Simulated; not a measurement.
CaSe (rock salt, space group No. 225), PBE in a plane-wave PAW code, all energies at zero smearing, with the estimated change up to a 700 eV cutoff added, with one set of potentials and settings (totals compare only within such a set). Cell of 2 atoms (1 Ca, 1 Se): -7290.004 eV.

| element | reference phase | E (eV/atom) |
|---|---|---|
| Ca | Fm-3m, 1 atoms in the cell | -1816.8597 |
| Se | P3_121, 3 atoms in the cell | -5469.0798 |

Formation energy per atom, worked out: (-7290.004 − 1×(-1816.8597) − 1×(-5469.0798))/2 = -2.032 eV/atom (-196 kJ per mol of atoms), at 0 K, without zero-point energy or fitted corrections.

Measured, for comparison: ΔH_f (eV/atom) -1.91 [room temperature; 298 K; as given in Amanda Wang, Ryan Kingsbury, Matthew McDermott et al., Scientific Reports (2021), doi:10.1038/s41598-021-94550-5] against -2.03. The calculation is for a static lattice.

The PBE relaxation kept the symmetry of its start. The references are the lowest solids computed at this level, not always the standard phases.

Potentials: the later of the program's two PAW sets.
